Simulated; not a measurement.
CsPbCl$_{3}$ (cubic perovskite): measured values beside static-lattice DFT from the program (plane waves, PAW), each functional on its own relaxed cell.

Basis and source of the measured values:
- a, V: high temperature; as given in Roberto L. Moreira, Anderson Dias, Journal of Physics and Chemistry of Solids (2007), arXiv:cond-mat/0703451

```
quantity     measured  r²SCAN
-----------  --------  ------
a (Å)           5.605   5.671
V (Å³/atom)     35.22   36.48
```

Where the basis is not the static lattice, differences also hold thermal and zero-point effects, which the calculations leave out.

Not the usual ambient phase: CsPbCl3, cubic perovskite. The cell was relaxed under the symmetry of its start. Spin–orbit coupling is left out wherever it is not named.

Potentials: the later of the program's two PAW sets.

The program is a plane-wave DFT code.
